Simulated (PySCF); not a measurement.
PySCF input (TPSSh/def2-TZVPD):

```python
from pyscf import gto, scf, dft

mol = gto.M(
    atom='''
    C    -0.04887922    0.02816407    0.01029449
    O     0.09072173    1.27310310   -0.27738523
    O    -1.23147366   -0.37305957    0.26682771
    H    -1.91131900    0.32935391    0.20573748
    C     1.05439472   -0.94695257    0.03698835
    H     1.93332978   -0.51883307    0.52200439
    H     0.74223535   -1.85924173    0.53822897
    H     1.32196362   -1.18489202   -0.99951600
    H     1.00671254    1.54599575   -0.46569164
    ''',
    basis='def2-tzvpd',
    charge=1,
    spin=0,
    verbose=4,
)

mf = dft.RKS(mol, xc='tpssh').density_fit(auxbasis='def2-universal-jkfit')
mf.grids.level = 3
mf.conv_tol = 1e-9
mf.max_cycle = 100
mf.max_memory = 1500
mf.kernel()
if not mf.converged:
    mf = mf.newton()
    mf.kernel(mf.make_rdm1())
mf.analyze()
```

Output:

```
PySCF version 2.14.0

[INPUT] verbose = 4
[INPUT] num. atoms = 9
[INPUT] num. electrons = 32
[INPUT] charge = 1
[INPUT] spin (= nelec alpha-beta = 2S) = 0
[INPUT] symmetry False subgroup None
[INPUT] Mole.unit = angstrom
[INPUT] Symbol           X                Y                Z      unit          X                Y                Z       unit  Magmom
[INPUT]  1 C     -0.048879220000   0.028164070000   0.010294490000 AA   -0.092368338982   0.053222378853   0.019453766692 Bohr   0.0
[INPUT]  2 O      0.090721730000   1.273103100000  -0.277385230000 AA    0.171439223247   2.405816187335  -0.524182115699 Bohr   0.0
[INPUT]  3 O     -1.231473660000  -0.373059570000   0.266827710000 AA   -2.327147947016  -0.704980415448   0.504231294345 Bohr   0.0
[INPUT]  4 H     -1.911319000000   0.329353910000   0.205737480000 AA   -3.611869446678   0.622388687955   0.388787490758 Bohr   0.0
[INPUT]  5 C      1.054394720000  -0.946952570000   0.036988350000 AA    1.992517247987  -1.789481010253   0.069897851300 Bohr   0.0
[INPUT]  6 H      1.933329780000  -0.518833070000   0.522004390000 AA    3.653463792666  -0.980452406667   0.986445332921 Bohr   0.0
[INPUT]  7 H      0.742235350000  -1.859241730000   0.538228970000 AA    1.402621531471  -3.513457669063   1.017105345607 Bohr   0.0
[INPUT]  8 H      1.321963620000  -1.184892020000  -0.999516000000 AA    2.498149188439  -2.239121404983  -1.888811497121 Bohr   0.0
[INPUT]  9 H      1.006712540000   1.545995750000  -0.465691640000 AA    1.902410986765   2.921508557242  -0.880029658100 Bohr   0.0

nuclear repulsion = 130.874779356999
number of shells = 79
number of NR pGTOs = 269
number of NR cGTOs = 199
basis = def2-tzvpd
ecp = {}

******** <class 'pyscf.df.df_jk.DFRKS'> ********
method = DFRKS
initial guess = minao
damping factor = 0
level_shift factor = 0
DIIS = <class 'pyscf.scf.diis.CDIIS'>
diis_start_cycle = 1
diis_space = 8
diis_damp = 0
SCF conv_tol = 1e-09
SCF conv_tol_grad = None
SCF max_cycles = 100
direct_scf = False
XC library pyscf.dft.libxc version 7.1.2
    S. Lehtola, C. Steigemann, M. J. T. Oliveira, and M. A. L. Marques,  SoftwareX 7, 1–5 (2018)
XC functionals = tpssh
    V. N. Staroverov, G. E. Scuseria, J. Tao, and J. P. Perdew,  J. Chem. Phys. 119, 12129 (2003)
radial grids:
    Treutler-Ahlrichs [JCP 102, 346 (1995); DOI:10.1063/1.469408] (M4) radial grids

becke partition: Becke, JCP 88, 2547 (1988); DOI:10.1063/1.454033
pruning grids: <function nwchem_prune>
grids dens level: 3
symmetrized grids: False
atomic radii adjust function: <function treutler_atomic_radii_adjust>
small_rho_cutoff = 0
Set gradient conv threshold to 3.16228e-05
Initial guess from minao.
tot grids = 105440
******** <class 'pyscf.df.df.DF'> ********
auxbasis = def2-universal-jkfit
init E= -230.310498576756
  HOMO = -0.425614265409598  LUMO = -0.0882821212758635  gap/eV = 9.17928
[...]
cycle= 10 E= -229.503603770576  delta_E= -5.06e-10  |g|= 6.86e-06  |ddm|= 5.82e-05
  HOMO = -0.593976987632505  LUMO = -0.291127439163862  gap/eV = 8.24096
Extra cycle  E= -229.503603770576  delta_E= 7.39e-13  |g|= 8.19e-06  |ddm|= 1.73e-05
converged SCF energy = -229.503603770576
**** SCF Summaries ****
Total Energy =                        -229.503603770575666
Nuclear Repulsion Energy =             130.874779356998573
One-electron Energy =                 -563.216776171243964
Two-electron Energy =                  202.838393043669754
Two-electron Coulomb Energy =          232.499939199446800
DFT Exchange-Correlation Energy =      -29.661546155777039
HOMO-LUMO gap [eV] =                     8.240955969362950
**** MO energy ****
MO #1   energy= -19.3759288646528  occ= 2
MO #2   energy= -19.3720645498245  occ= 2
MO #3   energy= -10.5325944640591  occ= 2
MO #4   energy= -10.3478515421399  occ= 2
MO #5   energy= -1.38636031919998  occ= 2
MO #6   energy= -1.30503889977186  occ= 2
MO #7   energy= -0.99139921127955  occ= 2
MO #8   energy= -0.89217394048238  occ= 2
MO #9   energy= -0.844399500654323 occ= 2
MO #10  energy= -0.730810157611408 occ= 2
MO #11  energy= -0.720494053137666 occ= 2
MO #12  energy= -0.648176500930486 occ= 2
MO #13  energy= -0.623587095709242 occ= 2
MO #14  energy= -0.611466678490382 occ= 2
MO #15  energy= -0.60520761849648  occ= 2
MO #16  energy= -0.593976987632505 occ= 2
MO #17  energy= -0.291127439163862 occ= 0
MO #18  energy= -0.196971841225896 occ= 0
MO #19  energy= -0.163508839116023 occ= 0
MO #20  energy= -0.127207272568551 occ= 0
MO #21  energy= -0.10632805343056  occ= 0
MO #22  energy= -0.0987215215872108 occ= 0
MO #23  energy= -0.0901431488510804 occ= 0
MO #24  energy= -0.0823422133579637 occ= 0
MO #25  energy= -0.0698049614658523 occ= 0
MO #26  energy= -0.0565533754642269 occ= 0
MO #27  energy= -0.0430798426350691 occ= 0
MO #28  energy= -0.033135551469345 occ= 0
MO #29  energy= -0.0207677946140729 occ= 0
MO #30  energy= -0.0163169908836152 occ= 0
MO #31  energy= 0.00311195279907417 occ= 0
MO #32  energy= 0.00769555077851877 occ= 0
MO #33  energy= 0.0208883959220875 occ= 0
MO #34  energy= 0.0230830472066904 occ= 0
MO #35  energy= 0.0464174915682207 occ= 0
MO #36  energy= 0.0705097276468543 occ= 0
MO #37  energy= 0.0744375876750768 occ= 0
MO #38  energy= 0.0800849743350909 occ= 0
MO #39  energy= 0.0959671787305011 occ= 0
MO #40  energy= 0.0970879173605359 occ= 0
MO #41  energy= 0.102638952209746  occ= 0
MO #42  energy= 0.106042424662184  occ= 0
MO #43  energy= 0.123364846682716  occ= 0
MO #44  energy= 0.126762448979802  occ= 0
MO #45  energy= 0.140439782881143  occ= 0
MO #46  energy= 0.146167778325505  occ= 0
MO #47  energy= 0.153258932428467  occ= 0
MO #48  energy= 0.160407549588899  occ= 0
MO #49  energy= 0.168385994614965  occ= 0
MO #50  energy= 0.178329290390893  occ= 0
MO #51  energy= 0.184809175426661  occ= 0
MO #52  energy= 0.197165382323277  occ= 0
MO #53  energy= 0.211378196981839  occ= 0
MO #54  energy= 0.219969741035086  occ= 0
MO #55  energy= 0.231712437020624  occ= 0
MO #56  energy= 0.232954678838995  occ= 0
MO #57  energy= 0.240878680034302  occ= 0
MO #58  energy= 0.260938474856216  occ= 0
MO #59  energy= 0.268635580355094  occ= 0
MO #60  energy= 0.277712850759753  occ= 0
MO #61  energy= 0.291254283235824  occ= 0
MO #62  energy= 0.309630729779813  occ= 0
MO #63  energy= 0.326998949684909  occ= 0
MO #64  energy= 0.344950494059284  occ= 0
MO #65  energy= 0.356649893316437  occ= 0
MO #66  energy= 0.369367201582509  occ= 0
MO #67  energy= 0.383617061115863  occ= 0
MO #68  energy= 0.387879719042173  occ= 0
MO #69  energy= 0.401816685629179  occ= 0
MO #70  energy= 0.421190848783649  occ= 0
MO #71  energy= 0.429506207819541  occ= 0
MO #72  energy= 0.442356405902153  occ= 0
MO #73  energy= 0.460944457239234  occ= 0
MO #74  energy= 0.47116852099715   occ= 0
MO #75  energy= 0.502207355458731  occ= 0
MO #76  energy= 0.508966877975347  occ= 0
MO #77  energy= 0.515463907487085  occ= 0
MO #78  energy= 0.530635605852337  occ= 0
MO #79  energy= 0.544104693837293  occ= 0
MO #80  energy= 0.576212892680532  occ= 0
MO #81  energy= 0.578484216341446  occ= 0
MO #82  energy= 0.611013007856347  occ= 0
MO #83  energy= 0.629656124548572  occ= 0
MO #84  energy= 0.651524705216853  occ= 0
MO #85  energy= 0.666298900562535  occ= 0
MO #86  energy= 0.689448304085878  occ= 0
MO #87  energy= 0.7000212776139    occ= 0
MO #88  energy= 0.751507289224983  occ= 0
MO #89  energy= 0.763881327051819  occ= 0
MO #90  energy= 0.812268728223597  occ= 0
MO #91  energy= 0.849492216632935  occ= 0
MO #92  energy= 0.879864600698687  occ= 0
MO #93  energy= 0.891280033245966  occ= 0
MO #94  energy= 0.930703738946431  occ= 0
MO #95  energy= 0.956097538901915  occ= 0
MO #96  energy= 0.978325399666872  occ= 0
MO #97  energy= 1.01000765529163   occ= 0
MO #98  energy= 1.02599997779264   occ= 0
MO #99  energy= 1.09612529242288   occ= 0
MO #100 energy= 1.13135766884939   occ= 0
MO #101 energy= 1.23117225729629   occ= 0
MO #102 energy= 1.35693325797941   occ= 0
MO #103 energy= 1.37720102005545   occ= 0
MO #104 energy= 1.41760539041237   occ= 0
MO #105 energy= 1.45245353205799   occ= 0
MO #106 energy= 1.47904290009651   occ= 0
MO #107 energy= 1.5045042051195    occ= 0
```
